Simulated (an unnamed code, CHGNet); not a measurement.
Ladder of methods for the elastic constant C44 of bcc Rb

Reference value: 2.21 GPa (measured, temperature not stated, not corrected to a static lattice; as tabulated in arXiv:1601.06701).

```csv
level (code),value (GPa),cell (Å³/atom)
CHGNet 0.3.0,2.53,82.55
LDA (unnamed code),___,77.71
PBE (unnamed code),2.00,91.12
PBEsol (unnamed code),___,86.38
r²SCAN (unnamed code),1.87,94.85
HSE06 (unnamed code),1.55,93.95
```

Question: Complete the blanks.

Answer: 
- LDA (unnamed code), value (GPa): 2.34
- PBEsol (unnamed code), value (GPa): 2.15

Differences against the reference: CHGNet 0.3.0 +14.5 %, LDA +5.9 %, PBE -9.5 %, PBEsol -2.7 %, r²SCAN -15.4 %, HSE06 -30 %.

The reference's temperature isn't stated, so close values are not ranked against it. Off by more than 25 %, or 35 % on the side where a correction would as a rule narrow the miss (bounds picked here): HSE06 (-30 %).

The measured value isn't corrected to a static lattice, so vibrations enter the comparison. A static lattice is as a rule stiffer than a warm one, by over a tenth in soft solids. HSE06 was run on an 8×8×8 k mesh, the other density functionals on 16×16×16. Hybrids on metals are sensitive to the k mesh, so the miss of HSE06 may come in part from the mesh and is no verdict on the functional. Each level is taken at its own relaxed cell. Cutoffs and k meshes differ between the levels. The unnamed code's density-functional and Hartree–Fock values are scalar-relativistic unless marked +SOC, with PAW data made under PBE.

Machine-learned potentials (CHGNet 0.3.0) are trained on DFT data: a solid inside that data is no test of them.

Differences are worked out from the printed values.
